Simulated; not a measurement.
# CHB (triplet): one geometry, many settings at distance B1–C2 = 1.353 Å

Aim: run CHB (triplet) at one geometry under a spread of methods and options, and see what each costs and gives.

Computed with an electronic-structure code, Gaussian basis. Level: the settings change from run to run.

12 further runs of the same task are left out: 1 for a known fault of the program, 8 that didn't finish, 3 set aside as unsound or not needed.

## (1) The geometry

The geometry derives from a PBE0/def2-TZVP stationary point (not a proven minimum). One bond is set to the value named and the two fragments are kept rigid.

3 atoms, charge 0, spin multiplicity 3.

Atoms are counted from 1 here; the program's logs count them from 0.

Bond lengths: B1–C2 1.353 Å, C2–H3 1.071 Å. Angles: B1–C2–H3 180.0°.

## (2) CCSD on ROHF/STO-3G

Input file in.yaml:

```yaml
crystal:
  periodic: [false, false, false]
  atoms:
    - {symbol: B, position_ang: [0.000000, 0.000000, 1.259200]}
    - {symbol: C, position_ang: [0.000000, 0.000000, -0.094199]}
    - {symbol: H, position_ang: [0.000000, 0.000000, -1.165001]}
basis:
  gaussian: {orbitals: STO-3G, fitting: {mean_field: def2-universal-jkfit}}
magnetization: {spin_polarized: false, initial_magnetization: 2}
correlation: {method: ccsd, electrons: valence}
```

On the command line:

```sh
dft run in.yaml --threads 1 --pin off --events-out ev --progress --plain --max-ram 2393MiB
```

The program printed, cut to the lines that bear on the results:

```text
Functional definition: HF
  name "HF"
  cite "Fock, Z. Phys. 61, 126 (1930) doi:10.1007/BF01340294"
  parent pbe
[...]
168 factors; integrals over basis functions are off by at most 3.8e-3 eV
[...]
mean field -1690.32779360 eV, -62.1184006694 hartree, gradient 1.8e-6 eV, S^2 2.000000; 9 other end points of the search recorded, 0 dependent functions left out
[...]
determinant -1690.32779360 eV, -62.1184006694 hartree, with singles and doubles -1693.34274393 eV, -62.2291980505 hartree
determinant -1688.93354438 eV, -62.0671629558 hartree, with singles and doubles -1691.24864666 eV, -62.1522413952 hartree
determinant -1682.45806184 eV, -61.8291933615 hartree, with singles and doubles -1686.39930827 eV, -61.9740314964 hartree
determinant -1681.83638740 eV, -61.8063472473 hartree, with singles and doubles -1686.26414585 eV, -61.9690643692 hartree
2 core orbitals not correlated: weight in the atoms' cores, before any rotation towards them, 1.000 or more for the frozen orbitals, at most 0.000 for the correlated occupied ones
reference -1690.32779360 eV, -62.1184006694 hartree; 5, 3 occupied and 4, 6 virtual orbitals, 168 factors
second order -2.34195467 eV of doubles, -0.02637759 eV of singles
cycle   1  -3.01572725 eV  change   -7.8e-4 eV  update   1.4e-3
[...]
cycle   7  -3.01784150 eV  change   -2.9e-6 eV  update   8.1e-6
WARN: the results are in doubt because among natural orbitals full CI differs from the method by -0.099 eV
Total energy: -1693.34563509 eV, -62.2293042988 hartree
In doubt: among natural orbitals full CI differs from the method by -0.099 eV
```

Run time: 0.36 s. Hardware: 1 thread of Arm Neoverse V2, shared host.

From the report: correlation -3.0178 eV; T1 0.024; largest double amplitude 0.16. The program marks this result as in doubt; its last lines say why.

## (3) NEVPT2(4,4)/cc-pVDZ

Input file in.yaml:

```yaml
crystal:
  periodic: [false, false, false]
  atoms:
    - {symbol: B, position_ang: [0.000000, 0.000000, 1.259200]}
    - {symbol: C, position_ang: [0.000000, 0.000000, -0.094199]}
    - {symbol: H, position_ang: [0.000000, 0.000000, -1.165001]}
basis:
  gaussian: {orbitals: cc-pVDZ}
magnetization: {spin_polarized: false, initial_magnetization: 2}
correlation: {method: sc_nevpt2, electrons: all, active_space: {window: {electrons: 4, orbitals: 4}, states: [{multiplicity: 3, weights: [1, 0.5, 0.5]}], root: 0}}
```

Launched as before.

The program printed, cut to the lines that bear on the results:

```text
Functional definition: HF
  name "HF"
  cite "Fock, Z. Phys. 61, 126 (1930) doi:10.1007/BF01340294"
  parent pbe
[...]
576 factors; integrals over basis functions are off by at most 1.9e-7 eV
[...]
mean field -1713.15047601 eV, -62.9571187784 hartree, gradient 8.2e-7 eV, S^2 2.000000; 5 other end points of the search recorded, 0 dependent functions left out
reference -1713.15047601 eV, -62.9571187784 hartree; 7, 5 occupied and 26, 28 virtual orbitals, 576 factors
state -1713.70964803 eV, -62.9776679709 hartree
state -1712.99494365 eV, -62.9514030695 hartree
state -1712.08818869 eV, -62.9180804394 hartree
state -1713.70964803 eV, -62.9776679709 hartree; corrected -1717.64779811 eV, -63.1223923169 hartree
state -1712.99494365 eV, -62.9514030695 hartree; corrected -1717.59653840 eV, -63.1205085574 hartree
state -1712.08818869 eV, -62.9180804394 hartree; corrected -1716.14079673 eV, -63.0670110380 hartree
Total energy: -1717.64779811 eV, -63.1223923169 hartree
```

Wall time 0.42 s (1 thread of Arm Neoverse V2, shared host).

From the report: 10 determinants; active occupations (of the averaged states) 1.44, 1.25, 1.23, 0.08.

## (4) HF/cc-pVDZ

Input file in.yaml:

```yaml
crystal:
  periodic: [false, false, false]
  atoms:
    - {symbol: B, position_ang: [0.000000, 0.000000, 1.259200]}
    - {symbol: C, position_ang: [0.000000, 0.000000, -0.094199]}
    - {symbol: H, position_ang: [0.000000, 0.000000, -1.165001]}
basis:
  gaussian: {orbitals: cc-pVDZ, point_charges: [{charge: -1.00, position_ang: [2.703, -0.788, -0.381]}]}
magnetization: {spin_polarized: false, initial_magnetization: 2}
hamiltonian: {xc: hf}
scf: {lower_state_search: off}
output: {forces: true, orbitals: {seedname: orbitals}}
```

Same command.

The program printed, cut to the lines that bear on the results:

```text
Functional definition: HF
  name "HF"
  cite "Fock, Z. Phys. 61, 126 (1930) doi:10.1007/BF01340294"
  parent pbe
[...]
312 factors; integrals over basis functions are off by at most 4.8e-4 eV
[...]
mean field -1713.35414714 eV, -62.9646035541 hartree, gradient 6.8e-6 eV, S^2 2.000000; 0 other end points of the search recorded, 0 dependent functions left out
[...]
reference -1713.35414714 eV, -62.9646035541 hartree; 7, 5 occupied and 26, 28 virtual orbitals, 312 factors
Total energy: -1713.35414714 eV, -62.9646035541 hartree
Atom 0 at     0.000000     0.000000     1.259200 Å, force     0.061504    -0.017930    -0.778348 eV/Å
Atom 1 at     0.000000     0.000000    -0.094199 Å, force     0.018846    -0.005494     0.607792 eV/Å
Atom 2 at     0.000000     0.000000    -1.165001 Å, force     0.179895    -0.052444     0.183413 eV/Å
Dipole moment:     0.177870    -0.051854    -0.182602 e Å
Checks for a lower state left out: stability, starts, cluster_reference, orbital_swaps, neighbouring_geometries, increment
```

Wall time 0.12 s (1 thread of Arm Neoverse V2, shared host).

## (5) MRCISD+Q(8,5)/cc-pVDZ

Input file in.yaml:

```yaml
crystal:
  periodic: [false, false, false]
  atoms:
    - {symbol: B, position_ang: [0.000000, 0.000000, 1.259200]}
    - {symbol: C, position_ang: [0.000000, 0.000000, -0.094199]}
    - {symbol: H, position_ang: [0.000000, 0.000000, -1.165001]}
basis:
  gaussian: {orbitals: cc-pVDZ, point_charges: [{charge: -1.00, position_ang: [4.110, 0.186, -0.474]}]}
magnetization: {spin_polarized: false, initial_magnetization: 2}
correlation: {method: fic_mrcisd_q, electrons: valence, active_space: {window: {electrons: 8, orbitals: 5}}}
accuracy: high
scf: {lower_state_search: light}
```

Launched as before.

The program printed, cut to the lines that bear on the results:

```text
Functional definition: HF
  name "HF"
  cite "Fock, Z. Phys. 61, 126 (1930) doi:10.1007/BF01340294"
  parent pbe
[...]
633 factors; integrals over basis functions are off by at most 3.2e-9 eV
[...]
mean field -1713.20259065 eV, -62.9590339561 hartree, gradient 6.0e-8 eV, S^2 2.000000; 7 other end points of the search recorded, 0 dependent functions left out
reference -1713.20259065 eV, -62.9590339561 hartree; 7, 5 occupied and 26, 28 virtual orbitals, 633 factors
state -1713.20259301 eV, -62.9590340425 hartree
contracted CI cycle   1: correlation 0.00000000 eV, 0.0000000000 hartree, residual 1.78e1 eV
contracted CI cycle   2: correlation -4.52319677 eV, -0.1662244154 hartree, residual 2.92e0 eV
contracted CI cycle   3: correlation -4.69700356 eV, -0.1726116970 hartree, residual 8.40e-1 eV
contracted CI cycle   4: correlation -4.71358574 eV, -0.1732210810 hartree, residual 2.67e-1 eV
[...]
contracted CI cycle   7: correlation -4.71552033 eV, -0.1732921758 hartree, residual 1.06e-2 eV
contracted CI cycle   8: correlation -4.71552272 eV, -0.1732922637 hartree, residual 3.15e-3 eV
contracted CI cycle   9: correlation -4.71552292 eV, -0.1732922711 hartree, residual 8.68e-4 eV
contracted CI cycle  10: correlation -4.71552294 eV, -0.1732922717 hartree, residual 2.76e-4 eV
contracted CI cycle  11: correlation -4.71552294 eV, -0.1732922718 hartree, residual 8.87e-5 eV
contracted CI cycle  12: correlation -4.71552294 eV, -0.1732922718 hartree, residual 2.72e-5 eV
contracted CI cycle  13: correlation -4.71552294 eV, -0.1732922718 hartree, residual 8.27e-6 eV
contracted CI cycle  14: correlation -4.71552294 eV, -0.1732922718 hartree, residual 2.41e-6 eV
contracted CI cycle  15: correlation -4.71552294 eV, -0.1732922718 hartree, residual 7.51e-7 eV
state -1713.20259301 eV, -62.9590340425 hartree; corrected -1718.35631868 eV, -63.1484299679 hartree
Total energy: -1718.35631868 eV, -63.1484299679 hartree
```

It took 0.54 s on 1 thread of Arm Neoverse V2, shared host.

From the report: 25 determinants; active occupations 2.00, 2.00, 2.00, 1.00, 1.00.

## (6) CISD/def2-SVPD

Input file in.yaml:

```yaml
crystal:
  periodic: [false, false, false]
  atoms:
    - {symbol: B, position_ang: [0.000000, 0.000000, 1.259200]}
    - {symbol: C, position_ang: [0.000000, 0.000000, -0.094199]}
    - {symbol: H, position_ang: [0.000000, 0.000000, -1.165001]}
basis:
  gaussian: {orbitals: def2-SVPD}
magnetization: {spin_polarized: false, initial_magnetization: 2}
correlation: {active_space: {ras: {orbitals: [3, 2, 41], electrons: 8, max_holes: 2, max_particles: 2}, fixed_orbitals: true}}
output: {forces: true}
```

Same command.

The program printed, cut to the lines that bear on the results:

```text
Functional definition: HF
  name "HF"
  cite "Fock, Z. Phys. 61, 126 (1930) doi:10.1007/BF01340294"
  parent pbe
[...]
482 factors; integrals over basis functions are off by at most 1.1e-3 eV
[...]
mean field -1711.71191568 eV, -62.9042526612 hartree, gradient 1.2e-6 eV, S^2 2.000000; 5 other end points of the search recorded, 0 dependent functions left out
reference -1711.71191568 eV, -62.9042526612 hartree; 7, 5 occupied and 41, 43 virtual orbitals, 482 factors
state -1716.61625287 eV, -63.0844837285 hartree
[...]
Total energy: -1716.61625287 eV, -63.0844837285 hartree
Atom 0 at     0.000000     0.000000     1.259200 Å, force    -0.000000     0.000000     0.886843 eV/Å
Atom 1 at     0.000000     0.000000    -0.094199 Å, force    -0.000000    -0.000000    -0.601849 eV/Å
Atom 2 at     0.000000     0.000000    -1.165001 Å, force     0.000000     0.000000    -0.284995 eV/Å
Dipole moment:    -0.000000     0.000000    -0.089967 e Å
```

Wall time 2.6 s (1 thread of Arm Neoverse V2, shared host).

From the report: 36,128 determinants.

## (7) All runs side by side

 † marks a result that the program doubts.

```
                                          level  correlated  functions  energy (eV)    time
                          CCSD on ROHF/STO-3G †     valence         11   -1693.3456  0.36 s
NEVPT2(4,4)/cc-pVDZ (lowest root of an average)         all         33   -1717.6478  0.42 s
             HF/cc-pVDZ (beside a point charge)                     33   -1713.3541  0.12 s
  MRCISD+Q(8,5)/cc-pVDZ (beside a point charge)     valence         33   -1718.3563  0.54 s
                                 CISD/def2-SVPD     valence         48   -1716.6163   2.6 s
```

## (8) What came out

| quantity | value |
| --- | --- |
| runs | 5 |
| quickest | HF/cc-pVDZ (beside a point charge), 0.12 s |
| slowest | CISD/def2-SVPD, 2.6 s |

In words: Total energies in different bases, with other cores or another treatment of relativity can't be set against each other. CISD/def2-SVPD took 21 times as long as HF/cc-pVDZ (beside a point charge); the jobs differ in more than the method.
